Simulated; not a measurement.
# C3H4FN: single points with varied inputs

Aim: run C3H4FN under a spread of inputs, and see what each costs and gives.

Method: the settings change from run to run; program: unnamed code, Gaussian basis.

### Step 1. The geometry

The geometry comes from an earlier relaxation with PBE0-D4 in a triple-zeta def2 set; it is a stationary point, not always the lowest conformer.

9 atoms, charge 0, spin multiplicity 1.

Atoms are counted from 1 here; the program's logs count them from 0.

Bond lengths: C1–C2 1.301 Å, C1–H6 1.088 Å, C1–H7 1.089 Å, C2–C3 1.306 Å, C3–N4 1.383 Å, C3–F5 1.344 Å, N4–H8 1.012 Å, N4–H9 1.008 Å. Angles: C2–C1–H6 121.8°, C2–C1–H7 121.8°, H6–C1–H7 116.4°, C1–C2–C3 176.3°, C2–C3–N4 128.5°, C2–C3–F5 120.5°, N4–C3–F5 110.9°, C3–N4–H8 113.0°, C3–N4–H9 112.6°, H8–N4–H9 111.5°.

### Step 2. PBEsol/def2-mTZVP

This run has charge -1, multiplicity 2, atoms shaken by 0.03 Å, finite nuclei, D4 dispersion.

Input file in.yaml:

```yaml
crystal:
  periodic: [false, false, false]
  atoms:
    - {symbol: C, position_ang: [-0.289676, 1.353472, -1.175166]}
    - {symbol: C, position_ang: [0.105177, 0.529381, -0.323384]}
    - {symbol: C, position_ang: [0.614679, -0.444057, 0.419204]}
    - {symbol: N, position_ang: [-0.082417, -1.493417, 0.902666]}
    - {symbol: F, position_ang: [1.844192, -0.325916, 0.915968]}
    - {symbol: H, position_ang: [-0.764102, 2.384436, -0.853349]}
    - {symbol: H, position_ang: [-0.299579, 1.183863, -2.270139]}
    - {symbol: H, position_ang: [0.031578, -1.642261, 1.872497]}
    - {symbol: H, position_ang: [-1.035453, -1.561352, 0.601602]}
basis:
  gaussian: {orbitals: def2-mTZVP, nuclear_model: gaussian}
total_charge: -1
magnetization: {spin_polarized: true, initial_magnetization: 1}
hamiltonian: {xc: {name: PBEsol}, dispersion: d4}
output: {forces: true}
```

Started as:

```
> dft run in.yaml --threads 2 --pin off --events-out ev --progress --plain --max-ram 4352MiB
```

Log:

```text
Functional definition: PBEsol
  name "PBEsol"
  cite "Perdew et al., Phys. Rev. Lett. 100, 136406 (2008) doi:10.1103/PhysRevLett.100.136406"
  cite "Perdew, Burke & Ernzerhof, Phys. Rev. Lett. 77, 3865 (1996) doi:10.1103/PhysRevLett.77.3865"
  parent pbesol
  exchange = pbesol_x
  correlation = pbesol_c
1009 factors; their error is unknown
mean field evaluation 1: about -7326.7197 eV, gradient 6.4e1 eV
mean field evaluation 2: about -7173.3546 eV, gradient 1.5e2 eV
mean field evaluation 4: about -7337.1175 eV, gradient 4.0e1 eV
mean field evaluation 8: about -7345.6896 eV, gradient 4.0e0 eV
mean field evaluation 16: about -7345.7987 eV, gradient 4.9e-2 eV
mean field evaluation 32: about -7345.6575 eV, gradient 1.3e0 eV
mean field -7345.79871013 eV, -269.9531234360 hartree, gradient 1.7e-5 eV, S^2 0.751052; 7 other end points of the search recorded, 0 dependent functions left out
the calculation of the forces begins
reference -7345.79874936 eV, -269.9531248776 hartree; 20, 19 occupied and 87, 88 virtual orbitals, 1009 factors
Total energy: -7345.85386498 eV, -269.9551503393 hartree
Atom 0 at    -0.289676     1.353472    -1.175166 Å, force    -2.563862     6.196070    -4.203091 eV/Å
Atom 1 at     0.105177     0.529381    -0.323384 Å, force     2.140399    -5.036089     4.493456 eV/Å
Atom 2 at     0.614679    -0.444057     0.419204 Å, force    -2.655125     2.927443    -2.114332 eV/Å
Atom 3 at    -0.082417    -1.493417     0.902666 Å, force     1.066397    -1.587092    -1.400931 eV/Å
Atom 4 at     1.844192    -0.325916     0.915968 Å, force     2.345123    -0.632927     0.936911 eV/Å
Atom 5 at    -0.764102     2.384436    -0.853349 Å, force     0.495178    -1.436091    -0.646644 eV/Å
Atom 6 at    -0.299579     1.183863    -2.270139 Å, force     0.111604     0.173944    -0.004682 eV/Å
Atom 7 at     0.031578    -1.642261     1.872497 Å, force     0.013123    -0.793112     3.193950 eV/Å
Atom 8 at    -1.035453    -1.561352     0.601602 Å, force    -0.952837     0.187855    -0.254636 eV/Å
Dipole moment:     0.260451     0.035507    -0.029853 e Å
```

Wall time 7 s (2 threads of Arm Neoverse V1, shared host).

Largest force 7.914 eV/Å, ⟨S²⟩ 0.751.

### Step 3. B2PLYP/aug-pcseg-2

Input file in.yaml:

```yaml
crystal:
  periodic: [false, false, false]
  atoms:
    - {symbol: C, position_ang: [-0.342349, 1.405457, -1.193901]}
    - {symbol: C, position_ang: [0.123579, 0.531980, -0.350076]}
    - {symbol: C, position_ang: [0.586188, -0.402055, 0.436020]}
    - {symbol: N, position_ang: [-0.053991, -1.541668, 0.888064]}
    - {symbol: F, position_ang: [1.857444, -0.361737, 0.868983]}
    - {symbol: H, position_ang: [-0.760054, 2.355034, -0.865465]}
    - {symbol: H, position_ang: [-0.328552, 1.229357, -2.268145]}
    - {symbol: H, position_ang: [0.017718, -1.664261, 1.890251]}
    - {symbol: H, position_ang: [-1.011585, -1.598307, 0.577169]}
basis:
  gaussian: {orbitals: aug-pcseg-2}
hamiltonian: {xc: {name: B2PLYP}}
output: {forces: true}
```

Same command.

Log:

```text
Functional definition: B2PLYP
  name "B2PLYP"
  cite "Grimme, J. Chem. Phys. 124, 034108 (2006) doi:10.1063/1.2148954"
  cite "Becke, Phys. Rev. A 38, 3098 (1988) doi:10.1103/PhysRevA.38.3098"
  cite "Lee, Yang & Parr, Phys. Rev. B 37, 785 (1988) doi:10.1103/PhysRevB.37.785"
  parameter a = 0.53
  parameter c = 0.27
  exchange = (1 - a)*b88_x + a*exact_x
  correlation = (1 - c)*lyp_c + c*(mp2_os + mp2_ss)
1989 factors; integrals over basis functions are off by at most 8.8e-4 eV
mean field evaluation 1: about -7364.4516 eV, gradient 5.3e1 eV
mean field evaluation 2: about -7364.5727 eV, gradient 5.2e1 eV
mean field evaluation 4: about -7370.2005 eV, gradient 4.4e0 eV
mean field evaluation 8: about -7370.2498 eV, gradient 1.4e-1 eV
mean field evaluation 16: about -7370.2499 eV, gradient 2.2e-4 eV
mean field -7370.24988739 eV, -270.8516876269 hartree, gradient 8.4e-7 eV, S^2 0.000000; 0 other end points of the search recorded, 0 dependent functions left out
5 core orbitals not correlated: weight in the atoms' cores, before any rotation towards them, 1.000 or more for the frozen orbitals, at most 0.000 for the correlated occupied ones
reference -7370.25008305 eV, -270.8516948171 hartree; 14, 14 occupied and 303, 303 virtual orbitals, 1989 factors
second order -30.32434503 eV of doubles, -0.00000000 eV of singles
the calculation of the forces begins
Total energy: -7378.43765621 eV, -271.1525825809 hartree
Atom 0 at    -0.342349     1.405457    -1.193901 Å, force    -0.145021     0.272427    -0.262324 eV/Å
Atom 1 at     0.123579     0.531980    -0.350076 Å, force     0.071993    -0.083139     0.095925 eV/Å
Atom 2 at     0.586188    -0.402055     0.436020 Å, force    -0.236186     0.161983    -0.195581 eV/Å
Atom 3 at    -0.053991    -1.541668     0.888064 Å, force    -0.163096    -0.223410     0.158520 eV/Å
Atom 4 at     1.857444    -0.361737     0.868983 Å, force     0.393081     0.000923     0.142252 eV/Å
Atom 5 at    -0.760054     2.355034    -0.865465 Å, force     0.049756    -0.126064    -0.047930 eV/Å
Atom 6 at    -0.328552     1.229357    -2.268145 Å, force    -0.000706     0.028672     0.141738 eV/Å
Atom 7 at     0.017718    -1.664261     1.890251 Å, force    -0.016022    -0.015088    -0.066942 eV/Å
Atom 8 at    -1.011585    -1.598307     0.577169 Å, force     0.046201    -0.016306     0.034342 eV/Å
Dipole moment:    -0.472690    -0.011599     0.080178 e Å
```

Run time: 63 s. Hardware: 2 threads of Arm Neoverse V1, shared host; peak memory 1.4 GiB.

Largest force 0.418 eV/Å, dipole 2.30 D.

### Step 4. B2PLYP/cc-pVTZ

Options: the search for lower states set to off.

in.yaml, as its differences from that of step 3:

```diff
@@ -13,4 +13,5 @@
 basis:
-  gaussian: {orbitals: aug-pcseg-2}
+  gaussian: {orbitals: cc-pVTZ}
 hamiltonian: {xc: {name: B2PLYP}}
+scf: {lower_state_search: off}
 output: {forces: true}
```

Launched as before.

Log:

```text
Functional definition: B2PLYP
  name "B2PLYP"
  cite "Grimme, J. Chem. Phys. 124, 034108 (2006) doi:10.1063/1.2148954"
  cite "Becke, Phys. Rev. A 38, 3098 (1988) doi:10.1103/PhysRevA.38.3098"
  cite "Lee, Yang & Parr, Phys. Rev. B 37, 785 (1988) doi:10.1103/PhysRevB.37.785"
  parameter a = 0.53
  parameter c = 0.27
  exchange = (1 - a)*b88_x + a*exact_x
  correlation = (1 - c)*lyp_c + c*(mp2_os + mp2_ss)
these checks for a lower state are left out or cut short: starts, cluster_reference, orbital_swaps, neighbouring_geometries, increment
1205 factors; integrals over basis functions are off by at most 1.2e-3 eV
mean field evaluation 1: about -7365.2111 eV, gradient 4.8e1 eV
mean field evaluation 2: about -7365.4010 eV, gradient 4.8e1 eV
mean field evaluation 4: about -7369.9875 eV, gradient 4.2e0 eV
mean field evaluation 8: about -7370.0322 eV, gradient 5.0e-1 eV
mean field evaluation 16: about -7370.0328 eV, gradient 1.9e-4 eV
mean field -7370.03277568 eV, -270.8437089187 hartree, gradient 1.7e-6 eV, S^2 0.000000; 0 other end points of the search recorded, 0 dependent functions left out
5 core orbitals not correlated: weight in the atoms' cores, before any rotation towards them, 1.000 or more for the frozen orbitals, at most 0.000 for the correlated occupied ones
reference -7370.03291885 eV, -270.8437141802 hartree; 14, 14 occupied and 187, 187 virtual orbitals, 1205 factors
second order -30.49190557 eV of doubles, -0.00000000 eV of singles
the calculation of the forces begins
Total energy: -7378.26573336 eV, -271.1462645328 hartree
Atom 0 at    -0.342349     1.405457    -1.193901 Å, force    -0.138553     0.263840    -0.265402 eV/Å
Atom 1 at     0.123579     0.531980    -0.350076 Å, force     0.038665    -0.068240     0.095112 eV/Å
Atom 2 at     0.586188    -0.402055     0.436020 Å, force    -0.119597     0.134786    -0.122534 eV/Å
Atom 3 at    -0.053991    -1.541668     0.888064 Å, force    -0.137456    -0.278364     0.108520 eV/Å
Atom 4 at     1.857444    -0.361737     0.868983 Å, force     0.309880     0.000385     0.117094 eV/Å
Atom 5 at    -0.760054     2.355034    -0.865465 Å, force     0.044011    -0.106956    -0.044504 eV/Å
Atom 6 at    -0.328552     1.229357    -2.268145 Å, force    -0.005687     0.029394     0.121757 eV/Å
Atom 7 at     0.017718    -1.664261     1.890251 Å, force    -0.024057     0.015381    -0.049736 eV/Å
Atom 8 at    -1.011585    -1.598307     0.577169 Å, force     0.032794     0.009773     0.039693 eV/Å
Dipole moment:    -0.461595    -0.039792     0.102967 e Å
Checks for a lower state left out: starts, cluster_reference, orbital_swaps, neighbouring_geometries, increment
```

Wall time 16 s (2 threads of Arm Neoverse V1, shared host); peak memory 0.63 GiB.

Largest force 0.399 eV/Å, dipole 2.28 D.

### Step 5. wB97M-V/def2-TZVP

Options: atoms shaken by 0.03 Å.

Input file in.yaml:

```yaml
crystal:
  periodic: [false, false, false]
  atoms:
    - {symbol: C, position_ang: [-0.350150, 1.411309, -1.155859]}
    - {symbol: C, position_ang: [0.129277, 0.503514, -0.351558]}
    - {symbol: C, position_ang: [0.575504, -0.383921, 0.382634]}
    - {symbol: N, position_ang: [0.011170, -1.528023, 0.901528]}
    - {symbol: F, position_ang: [1.880359, -0.353903, 0.860975]}
    - {symbol: H, position_ang: [-0.745066, 2.332255, -0.875923]}
    - {symbol: H, position_ang: [-0.297818, 1.220850, -2.244134]}
    - {symbol: H, position_ang: [0.003643, -1.685427, 1.967251]}
    - {symbol: H, position_ang: [-1.014296, -1.597582, 0.633656]}
basis:
  gaussian: {orbitals: def2-TZVP}
hamiltonian: {xc: {name: wB97M-V}}
output: {forces: true}
```

Launched as before.

Log:

```text
Functional definition: wB97M-V
  name "wB97M-V"
  cite "Mardirossian & Head-Gordon, J. Chem. Phys. 144, 214110 (2016) doi:10.1063/1.4952647"
  cite "Becke, J. Chem. Phys. 107, 8554 (1997) doi:10.1063/1.475007"
  cite "Vydrov & Van Voorhis, J. Chem. Phys. 133, 244103 (2010) doi:10.1063/1.3521275"
  # Of w^i u^j: cxij and so on, Table III.
  parameter omega = 0.3/bohr
  parameter cx = 0.15
  parameter cx01 = 1.007
  parameter cx10 = 0.259
  parameter css00 = 0.443
  parameter css04 = -1.437
  parameter css10 = -4.535
  parameter css20 = -3.390
  parameter css43 = 4.278
  parameter cos00 = 1.000
  parameter cos10 = 1.358
  parameter cos20 = 2.924
  parameter cos21 = -8.812
  parameter cos60 = -1.390
  parameter cos61 = 9.142
  parameter b = 6.0
  parameter c = 0.01
  gx(w, u) = 1 - cx + cx01*u + cx10*w
  gss(w, u) = css00 + css04*u^4 + css10*w + css20*w^2 + css43*w^4*u^3
  gos(w, u) = cos00 + cos10*w + (cos20 + cos21*u)*w^2 + (cos60 + cos61*u)*w^6
  exchange = spin_sum(e_x_unif_sr(omega)*gx(b97_w, b97_u_x)) + cx*exact_x_sr(omega) + exact_x_lr(omega)
  correlation = spin_sum(e_c_pw_mod_same_spin*gss(b97_w, b97_u_same))
      + integral(e_c_pw_mod_opposite_spin*gos(b97_w_opposite, b97_u_opposite)) + vv10(b, c)
1027 factors; their error is unknown
258 factors; integrals over basis functions are off by at most 1.1e-5 eV
mean field evaluation 1: about -7376.3654 eV, gradient 4.8e1 eV
mean field evaluation 2: about -7378.5901 eV, gradient 3.6e1 eV
mean field evaluation 4: about -7380.9063 eV, gradient 1.5e0 eV
mean field evaluation 8: about -7380.9192 eV, gradient 3.7e-2 eV
mean field evaluation 16: about -7380.9155 eV, gradient 4.0e-4 eV
mean field -7380.91545408 eV, -271.2436399733 hartree, gradient 4.3e-5 eV, S^2 0.000000; 0 other end points of the search recorded, 0 dependent functions left out
the calculation of the forces begins
reference -7380.91549591 eV, -271.2436415105 hartree; 19, 19 occupied and 160, 160 virtual orbitals, 1027 factors
Total energy: -7380.91549591 eV, -271.2436415105 hartree
Atom 0 at    -0.350150     1.411309    -1.155859 Å, force     0.933529    -1.856929    -1.515472 eV/Å
Atom 1 at     0.129277     0.503514    -0.351558 Å, force    -2.003519     4.014508    -2.988081 eV/Å
Atom 2 at     0.575504    -0.383921     0.382634 Å, force     3.247811    -3.522486     4.456238 eV/Å
Atom 3 at     0.011170    -1.528023     0.901528 Å, force    -3.298648    -1.562878     1.443782 eV/Å
Atom 4 at     1.880359    -0.353903     0.860975 Å, force    -0.571582     0.385228    -0.625604 eV/Å
Atom 5 at    -0.745066     2.332255    -0.875923 Å, force    -0.627854     1.404076     0.728177 eV/Å
Atom 6 at    -0.297818     1.220850    -2.244134 Å, force    -0.140297     0.162933     0.562530 eV/Å
Atom 7 at     0.003643    -1.685427     1.967251 Å, force     0.610521     0.903357    -2.249105 eV/Å
Atom 8 at    -1.014296    -1.597582     0.633656 Å, force     1.850039     0.072192     0.187536 eV/Å
Dipole moment:    -0.554966     0.052309     0.062249 e Å
```

Run time: 11 s. Hardware: 2 threads of Arm Neoverse V1, shared host; peak memory 0.46 GiB.

Largest force 6.543 eV/Å, dipole 2.69 D.

### Step 6. r2SCANh/def2-SVP

Options: unrestricted orbitals, D3(BJ) dispersion, relativity set to scalar, the search for lower states set to light.

Input file in.yaml:

```yaml
crystal:
  periodic: [false, false, false]
  atoms:
    - {symbol: C, position_ang: [-0.342349, 1.405457, -1.193901]}
    - {symbol: C, position_ang: [0.123579, 0.531980, -0.350076]}
    - {symbol: C, position_ang: [0.586188, -0.402055, 0.436020]}
    - {symbol: N, position_ang: [-0.053991, -1.541668, 0.888064]}
    - {symbol: F, position_ang: [1.857444, -0.361737, 0.868983]}
    - {symbol: H, position_ang: [-0.760054, 2.355034, -0.865465]}
    - {symbol: H, position_ang: [-0.328552, 1.229357, -2.268145]}
    - {symbol: H, position_ang: [0.017718, -1.664261, 1.890251]}
    - {symbol: H, position_ang: [-1.011585, -1.598307, 0.577169]}
basis:
  gaussian: {orbitals: def2-SVP}
magnetization: {spin_polarized: true, initial_magnetization: 0}
hamiltonian: {xc: {name: r2SCANh}, dispersion: d3bj, pseudopotentials: {relativity: scalar}}
scf: {lower_state_search: light}
output: {forces: true}
```

Launched as before.

Log:

```text
Warning: the engine holds no damping parameters fitted to this dispersion correction and functional, so the run takes those fitted to r2scanh beside the three-body term, which d3bj leaves out (hamiltonian.dispersion, under Limitations)
Functional definition: r2SCANh
  name "r2SCANh"
  cite "Bursch, Neugebauer, Ehlert & Grimme, J. Chem. Phys. 156, 134105 (2022) doi:10.1063/5.0086040"
  cite "Furness, Kaplan, Ning, Perdew & Sun, J. Phys. Chem. Lett. 11, 8208 (2020) doi:10.1021/acs.jpclett.0c02405"
  cite "Furness, Kaplan, Ning, Perdew & Sun, J. Phys. Chem. Lett. 11, 9248 (2020) doi:10.1021/acs.jpclett.0c03077"
  parent r2scan
  parameter a = 0.1
  parameter k0 = 0.174
  parameter k1 = 0.065
  parameter a1 = 4.9479
  exchange = (1 - a)*r2scan_x(k0 = k0, k1 = k1, a1 = a1) + a*exact_x
  correlation = r2scan_c
917 factors; integrals over basis functions are off by at most 1.7e-3 eV
mean field evaluation 1: about -7368.6960 eV, gradient 3.7e1 eV
mean field evaluation 2: about -7366.7165 eV, gradient 4.2e1 eV
mean field evaluation 4: about -7374.9318 eV, gradient 2.2e0 eV
mean field evaluation 8: about -7375.0644 eV, gradient 5.8e-2 eV
mean field evaluation 16: about -7375.0644 eV, gradient 3.9e-5 eV
mean field -7375.06444124 eV, -271.0286192175 hartree, gradient 3.9e-5 eV, S^2 0.000000; 0 other end points of the search recorded, 0 dependent functions left out
the calculation of the forces begins
reference -7375.06444913 eV, -271.0286195072 hartree; 19, 19 occupied and 71, 71 virtual orbitals, 917 factors
Total energy: -7375.10654762 eV, -271.0301665981 hartree
Relativity: scalar
Atom 0 at    -0.342349     1.405457    -1.193901 Å, force    -0.074905     0.136849    -0.144129 eV/Å
Atom 1 at     0.123579     0.531980    -0.350076 Å, force    -0.085861     0.114374    -0.050193 eV/Å
Atom 2 at     0.586188    -0.402055     0.436020 Å, force     0.316433    -0.464690     0.402899 eV/Å
Atom 3 at    -0.053991    -1.541668     0.888064 Å, force     0.136026     0.029875    -0.181397 eV/Å
Atom 4 at     1.857444    -0.361737     0.868983 Å, force     0.028221    -0.018747     0.046586 eV/Å
Atom 5 at    -0.760054     2.355034    -0.865465 Å, force    -0.126792     0.299094     0.076235 eV/Å
Atom 6 at    -0.328552     1.229357    -2.268145 Å, force    -0.012824    -0.032502    -0.331037 eV/Å
Atom 7 at     0.017718    -1.664261     1.890251 Å, force     0.022085    -0.031616     0.216858 eV/Å
Atom 8 at    -1.011585    -1.598307     0.577169 Å, force    -0.202384    -0.032637    -0.035822 eV/Å
Dipole moment:    -0.476217    -0.073301     0.131864 e Å
```

Run time: 4.9 s. Hardware: 2 threads of Arm Neoverse V1, shared host.

Largest force 0.692 eV/Å, dipole 2.40 D, ⟨S²⟩ 0.000.

### Step 7. wB97X/ANO-RCC-VTZP

Options: a grid of angular degree 23.

in.yaml, as its differences from that of step 6:

```diff
@@ -13,6 +13,4 @@
 basis:
-  gaussian: {orbitals: def2-SVP}
-magnetization: {spin_polarized: true, initial_magnetization: 0}
-hamiltonian: {xc: {name: r2SCANh}, dispersion: d3bj, pseudopotentials: {relativity: scalar}}
-scf: {lower_state_search: light}
+  gaussian: {orbitals: ANO-RCC-VTZP, final_grid: {core_spheres: 8, valence_spheres: 7, degree: 23}}
+hamiltonian: {xc: {name: wB97X}}
 output: {forces: true}
```

Launched as before.

Log:

```text
Functional definition: wB97X
  name "wB97X"
  cite "Chai & Head-Gordon, J. Chem. Phys. 128, 084106 (2008) doi:10.1063/1.2834918"
  cite "Becke, J. Chem. Phys. 107, 8554 (1997) doi:10.1063/1.475007"
  parameter omega = 0.3/bohr
  parameter cx = 0.157706
  parameter cx1 = 0.726479
  parameter cx2 = 1.04760
  parameter cx3 = -5.70635
  parameter cx4 = 13.2794
  parameter css1 = -4.33879
  parameter css2 = 18.2308
  parameter css3 = -31.7430
  parameter css4 = 17.2901
  parameter cos1 = 2.37031
  parameter cos2 = -11.3995
  parameter cos3 = 6.58405
  parameter cos4 = -3.78132
  # The coefficients of nought are those of the uniform gas.
  exchange = spin_sum(e_x_unif_sr(omega)*poly(b97_u_x, 1 - cx, cx1, cx2, cx3, cx4)) + cx*exact_x_sr(omega)
      + exact_x_lr(omega)
  correlation = spin_sum(e_c_pw_same_spin*poly(b97_u_same, 1, css1, css2, css3, css4))
      + integral(e_c_pw_opposite_spin*poly(b97_u_opposite, 1, cos1, cos2, cos3, cos4))
1307 factors; their error is unknown
337 factors; integrals over basis functions are off by at most 1.4e-5 eV
mean field evaluation 1: about -7382.4448 eV, gradient 4.8e1 eV
mean field evaluation 2: about -7384.3808 eV, gradient 3.7e1 eV
mean field evaluation 4: about -7386.7821 eV, gradient 1.5e0 eV
mean field evaluation 8: about -7386.7935 eV, gradient 4.0e-2 eV
mean field evaluation 16: about -7386.7719 eV, gradient 5.1e-4 eV
mean field -7386.77192124 eV, -271.4588611716 hartree, gradient 4.1e-5 eV, S^2 0.000000; 0 other end points of the search recorded, 0 dependent functions left out
the calculation of the forces begins
reference -7386.77187369 eV, -271.4588594245 hartree; 19, 19 occupied and 187, 187 virtual orbitals, 1307 factors
Total energy: -7386.77187369 eV, -271.4588594245 hartree
Relativity: scalar
Atom 0 at    -0.342349     1.405457    -1.193901 Å, force    -0.036937     0.085198    -0.074107 eV/Å
Atom 1 at     0.123579     0.531980    -0.350076 Å, force     0.062478    -0.081865     0.059545 eV/Å
Atom 2 at     0.586188    -0.402055     0.436020 Å, force    -0.120172     0.274865    -0.240098 eV/Å
Atom 3 at    -0.053991    -1.541668     0.888064 Å, force    -0.155971    -0.187815     0.181220 eV/Å
Atom 4 at     1.857444    -0.361737     0.868983 Å, force     0.153156     0.019234     0.043209 eV/Å
Atom 5 at    -0.760054     2.355034    -0.865465 Å, force     0.038786    -0.095736     0.005439 eV/Å
Atom 6 at    -0.328552     1.229357    -2.268145 Å, force     0.014496    -0.011766     0.108248 eV/Å
Atom 7 at     0.017718    -1.664261     1.890251 Å, force    -0.025528     0.008225    -0.113926 eV/Å
Atom 8 at    -1.011585    -1.598307     0.577169 Å, force     0.069692    -0.010339     0.030471 eV/Å
Dipole moment:    -0.475498    -0.014926     0.084634 e Å
```

Wall time 15 s (2 threads of Arm Neoverse V1, shared host); peak memory 0.72 GiB.

Largest force 0.384 eV/Å, dipole 2.32 D.

(Continued in part 2 of 2.)
